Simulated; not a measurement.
**AlH+ (doublet): one geometry, many settings**

What do other methods and options give for AlH+ (doublet) at this geometry, and how long do they take?

The runs use an electronic-structure code, Gaussian basis; the settings change from run to run.

7 further runs of the same task are left out: 3 that didn't finish, 4 set aside as unsound or not needed.

## (1) The system

The geometry is a PBE0/def2-TZVP stationary point (not a proven minimum).

2 atoms, charge 1, spin multiplicity 2.

Atoms are counted from 1 here; the program's logs count them from 0.

Bond lengths: Al1–H2 1.619 Å.

## (2) BCCD(T) on UHF/x2c-TZVPPall

File in.yaml:

```yaml
crystal:
  periodic: [false, false, false]
  atoms:
    - {symbol: Al, position_ang: [0.000000, 0.000000, 0.000000]}
    - {symbol: H, position_ang: [0.000000, 0.000000, 1.619000]}
basis:
  gaussian: {orbitals: x2c-TZVPPall, point_charges: [{charge: 0.50, position_ang: [4.935, 0.922, -0.720]}]}
total_charge: 1
magnetization: {spin_polarized: true, initial_magnetization: 1}
correlation: {method: bccd_t, electrons: outside_noble_gas}
output: {forces: true}
```

Command:

```console
$ dft run in.yaml --threads 1 --pin off --events-out ev --progress --plain --max-ram 2393MiB
```

The program printed, cut to the lines that bear on the results:

```text
Functional definition: HF
  name "HF"
  cite "Fock, Z. Phys. 61, 126 (1930) doi:10.1007/BF01340294"
  parent pbe
[...]
319 factors; integrals over basis functions are off by at most 1.1e-3 eV
[...]
mean field -6600.80181545 eV, -242.5749925337 hartree, gradient 5.9e-6 eV, S^2 0.780274; 0 other end points of the search recorded, 0 dependent functions left out
5 core orbitals not correlated: weight in the atoms' cores, before any rotation towards them, 1.000 or more for the frozen orbitals, at most 0.000 for the correlated occupied ones
reference -6600.80181545 eV, -242.5749925337 hartree; 2, 1 occupied and 49, 50 virtual orbitals, 319 factors
second order -0.89961309 eV of doubles, -0.00000000 eV of singles
cycle   1  -1.10462405 eV  change   -2.1e-1 eV  update   4.6e-2
[...]
cycle  11  -1.24342206 eV  change   -8.0e-7 eV  update   9.9e-7
perturbative correction -0.01822747 eV, -0.0006698471 hartree
[...]
Total energy: -6602.06346497 eV, -242.6213572984 hartree
Relativity: scalar
Atom 0 at     0.000000     0.000000     0.000000 Å, force    -0.268191    -0.050106     0.097853 eV/Å
Atom 1 at     0.000000     0.000000     1.619000 Å, force    -0.002570    -0.000480    -0.057506 eV/Å
Dipole moment:    -0.071412    -0.013342    -0.129504 e Å
```

Run time: 2.6 s. Hardware: 1 thread of Arm Neoverse V1, shared host.

From the report: ⟨S²⟩ of the determinant 0.780 (pure doublet: 0.75); correlation -1.2616 eV; largest double amplitude 0.08.

## (3) CCSDT(Q)/B on ROHF/def2-TZVP

File in.yaml:

```yaml
crystal:
  periodic: [false, false, false]
  atoms:
    - {symbol: Al, position_ang: [0.000000, 0.000000, 0.000000]}
    - {symbol: H, position_ang: [0.000000, 0.000000, 1.619000]}
basis:
  gaussian: {orbitals: def2-TZVP}
total_charge: 1
magnetization: {spin_polarized: false, initial_magnetization: 1}
correlation: {method: ccsdt_q_b, electrons: valence}
scf: {lower_state_search: light}
```

The command is unchanged.

The program printed, cut to the lines that bear on the results:

```text
Functional definition: HF
  name "HF"
  cite "Fock, Z. Phys. 61, 126 (1930) doi:10.1007/BF01340294"
  parent pbe
[...]
487 factors; integrals over basis functions are off by at most 2.2e-7 eV
[...]
mean field -6590.25248245 eV, -242.1873116966 hartree, gradient 1.1e-6 eV, S^2 0.750000; 0 other end points of the search recorded, 0 dependent functions left out
5 core orbitals not correlated: weight in the atoms' cores, before any rotation towards them, 1.000 or more for the frozen orbitals, at most 0.000 for the correlated occupied ones
reference -6590.25248245 eV, -242.1873116966 hartree; 2, 1 occupied and 36, 37 virtual orbitals, 487 factors
second order -0.88447644 eV of doubles, -0.03915514 eV of singles
cycle   1  -1.13923858 eV  change   -2.1e-1 eV  update   5.0e-2
[...]
cycle  12  -1.32875249 eV  change   -1.4e-8 eV  update   3.7e-7
perturbative correction 0.00000000 eV, 0.0000000000 hartree
Total energy: -6591.58123494 eV, -242.2361424499 hartree
```

Wall time 3.5 s (1 thread of Arm Neoverse V1, shared host).

From the report: correlation -1.3288 eV; T1 0.053; largest double amplitude 0.08.

## (4) CCSDT(Q) on ROHF/cc-pVDZ

File in.yaml:

```yaml
crystal:
  periodic: [false, false, false]
  atoms:
    - {symbol: Al, position_ang: [0.000000, 0.000000, 0.000000]}
    - {symbol: H, position_ang: [0.000000, 0.000000, 1.619000]}
basis:
  gaussian: {orbitals: cc-pVDZ}
total_charge: 1
magnetization: {spin_polarized: false, initial_magnetization: 1}
correlation: {method: ccsdt_q, electrons: outside_noble_gas}
scf: {omitted_lower_state_checks: [cluster_reference]}
output: {forces: true}
```

The command is unchanged.

The program printed, cut to the lines that bear on the results:

```text
Functional definition: HF
  name "HF"
  cite "Fock, Z. Phys. 61, 126 (1930) doi:10.1007/BF01340294"
  parent pbe
[...]
397 factors; integrals over basis functions are off by at most 1.6e-7 eV
[...]
mean field -6590.16934069 eV, -242.1842562931 hartree, gradient 1.5e-6 eV, S^2 0.750000; 0 other end points of the search recorded, 0 dependent functions left out
5 core orbitals not correlated: weight in the atoms' cores, before any rotation towards them, 1.000 or more for the frozen orbitals, at most 0.000 for the correlated occupied ones
reference -6590.16934069 eV, -242.1842562931 hartree; 2, 1 occupied and 16, 17 virtual orbitals, 397 factors
second order -0.80076337 eV of doubles, -0.03958541 eV of singles
cycle   1  -1.06162033 eV  change   -2.2e-1 eV  update   5.0e-2
[...]
cycle  12  -1.25153942 eV  change   -6.7e-8 eV  update   1.6e-7
perturbative correction 0.00000000 eV, 0.0000000000 hartree
[...]
Total energy: -6591.42088011 eV, -242.2302495186 hartree
Atom 0 at     0.000000     0.000000     0.000000 Å, force    -0.000000     0.000000    -0.070624 eV/Å
Atom 1 at     0.000000     0.000000     1.619000 Å, force     0.000000    -0.000000     0.070624 eV/Å
Dipole moment:     0.000000    -0.000000    -0.136188 e Å
Checks for a lower state left out: cluster_reference
```

Wall time 2 s (1 thread of Arm Neoverse V1, shared host).

From the report: correlation -1.2515 eV; T1 0.054; largest double amplitude 0.09.

## (5) CISDT/cc-pVDZ

File in.yaml:

```yaml
crystal:
  periodic: [false, false, false]
  atoms:
    - {symbol: Al, position_ang: [0.000000, 0.000000, 0.000000]}
    - {symbol: H, position_ang: [0.000000, 0.000000, 1.619000]}
basis:
  gaussian: {orbitals: cc-pVDZ}
total_charge: 1
magnetization: {spin_polarized: false, initial_magnetization: 1}
correlation: {active_space: {ras: {orbitals: [1, 1, 16], electrons: 3, max_holes: 3, max_particles: 3}, fixed_orbitals: true}}
```

Launched as before.

The program printed:

```text
Functional definition: HF
  name "HF"
  cite "Fock, Z. Phys. 61, 126 (1930) doi:10.1007/BF01340294"
  parent pbe
  exchange = exact_x
  correlation = 0
224 factors; integrals over basis functions are off by at most 1.1e-3 eV
mean field evaluation 1: about -6589.7803 eV, gradient 4.5e0 eV
mean field evaluation 2: about -6589.7808 eV, gradient 4.5e0 eV
mean field evaluation 4: about -6590.1216 eV, gradient 9.3e-1 eV
mean field evaluation 8: about -6590.1693 eV, gradient 3.9e-4 eV
mean field -6590.16933169 eV, -242.1842559624 hartree, gradient 1.4e-6 eV, S^2 0.750000; 0 other end points of the search recorded, 0 dependent functions left out
reference -6590.16933169 eV, -242.1842559624 hartree; 7, 6 occupied and 16, 17 virtual orbitals, 224 factors
state -6591.42084903 eV, -242.2302483765 hartree
Total energy: -6591.42084903 eV, -242.2302483765 hartree
```

It took 0.39 s on 1 thread of Arm Neoverse V1, shared host.

From the report: 777 determinants.

## (6) FCI/cc-pVTZ-DK

File in.yaml:

```yaml
crystal:
  periodic: [false, false, false]
  atoms:
    - {symbol: Al, position_ang: [0.000000, 0.000000, 0.000000]}
    - {symbol: H, position_ang: [0.000000, 0.000000, 1.619000]}
basis:
  gaussian: {orbitals: cc-pVTZ-DK}
total_charge: 1
magnetization: {spin_polarized: false, initial_magnetization: 1}
correlation: {method: fci, electrons: valence}
output: {forces: true}
```

Same command.

The program printed, cut to the lines that bear on the results:

```text
Functional definition: HF
  name "HF"
  cite "Fock, Z. Phys. 61, 126 (1930) doi:10.1007/BF01340294"
  parent pbe
[...]
517 factors; integrals over basis functions are off by at most 1.5e-7 eV
[...]
mean field -6602.20770622 eV, -242.6266580666 hartree, gradient 2.7e-6 eV, S^2 0.750000; 0 other end points of the search recorded, 0 dependent functions left out
[...]
5 core orbitals not correlated: weight in the atoms' cores, before any rotation towards them, 1.000 or more for the frozen orbitals, at most 0.000 for the correlated occupied ones
reference -6602.20770622 eV, -242.6266580666 hartree; 2, 1 occupied and 41, 42 virtual orbitals, 517 factors
state -6603.59891074 eV, -242.6777838894 hartree
[...]
Total energy: -6603.59891074 eV, -242.6777838894 hartree
Relativity: scalar
Atom 0 at     0.000000     0.000000     0.000000 Å, force    -0.000000    -0.000000     0.025609 eV/Å
Atom 1 at     0.000000     0.000000     1.619000 Å, force     0.000000     0.000000    -0.025609 eV/Å
Dipole moment:     0.000000    -0.000000    -0.142428 e Å
```

Run time: 1.9 s. Hardware: 1 thread of Arm Neoverse V1, shared host.

From the report: 10,377 determinants, symmetry A1.

## (7) The runs in one table

```tsv
level	correlated	functions	energy (eV)	time
BCCD(T) on UHF/x2c-TZVPPall (beside a point charge)	outside noble gas	56	-6602.0635	2.6 s
CCSDT(Q)/B on ROHF/def2-TZVP	valence	43	-6591.5812	3.5 s
CCSDT(Q) on ROHF/cc-pVDZ	outside noble gas	23	-6591.4209	2 s
CISDT/cc-pVDZ	outside noble gas	23	-6591.4208	0.39 s
FCI/cc-pVTZ-DK	valence	48	-6603.5989	1.9 s
```

## (8) Outcome

| quantity | value |
| --- | --- |
| runs | 5 |
| quickest | CISDT/cc-pVDZ, 0.39 s |
| slowest | CCSDT(Q)/B on ROHF/def2-TZVP, 3.5 s |

**Reading.** Total energies in different bases, with other cores or another treatment of relativity can't be set against each other. CCSDT(Q)/B on ROHF/def2-TZVP took 9 times as long as CISDT/cc-pVDZ; the jobs differ in more than the method.
